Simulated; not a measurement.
# Enthalpy of formation of some layered and molecular crystals

Method: r²SCAN-D4 (PAW). References are measured values at room or unstated temperature, uncorrected, so that the deviations hold thermal and zero-point effects besides the level's error.

Values in eV/atom.

```
solid                  reference  r²SCAN-D4  deviation (eV/atom)
---------------------  ---------  ---------  -------------------
1T (CdI2-type) SnSe2       -0.43     -0.471               -0.041
KHCO3 (P2₁/c, No. 14)    -1.664†     -1.646               +0.018
litharge PbO              -1.137     -1.272               -0.135
tetradymite Bi2Se3       -0.291†     -0.440               -0.149
1T (CdI2-type) ZrS2        -1.96     -1.809               +0.151
1T (CdI2-type) MgI2       -1.268     -1.242               +0.026
```

Over these 6 solids the mean deviation is -0.022 eV/atom, the mean absolute deviation 0.087 eV/atom (median 0.088 eV/atom), and the worst case 1T (CdI2-type) ZrS2 at +0.151 eV/atom; the value is above the reference in 3 of 6 cases.

Spin–orbit coupling is left out, also for the solids with elements from indium on (1T (CdI2-type) SnSe2, litharge PbO, tetradymite Bi2Se3, 1T (CdI2-type) MgI2); its size isn't shown.

† marks references with one source in our tables, § those from which another value on file, of any temperature, differs by over 15 %.

Differences are worked out from the printed values.

The solid named is at each level's own relaxed cell; a reference phase can be a single point on another level's cell. Caveats: the relaxation could not lower the start's symmetry, so the cell can be a saddle point above a distorted one (KHCO3); at r²SCAN-D4 an interatomic distance lies near a switch of the dispersion term, which can move the cell (MgI2). The program's density-functional and Hartree–Fock values are scalar-relativistic unless marked +SOC, with PAW data made under PBE.

Not in this set, of the layered and molecular crystals with a reference value in our tables and a result at some level: 13 for no value at r²SCAN-D4 (not run, a failed fit, an unstable or unbound cell, or a value held back for tests); 2 for a doubt noted on the run at r²SCAN-D4 (hexagonal BN, 1T (CdI2-type) CoBr2); 2 for a reference of another kind, counted apart (NaHCO3 (P2₁/c, No. 14), litharge SnO); 2 for a run that failed a test (r²SCAN-D4) (1T (CdI2-type) PtS2, 2H WS2); 1 for sources at odds (2H MoS2). These can be a level's worst cases. At least 3 more with a reference value are held back for tests.

References as tabulated in Zhang et al. (2018), doi:10.1038/s41524-018-0065-z; Wang et al. (2021), doi:10.1038/s41598-021-94550-5; the CRC Handbook; Friedrich et al. (2018), arXiv:1811.08952.
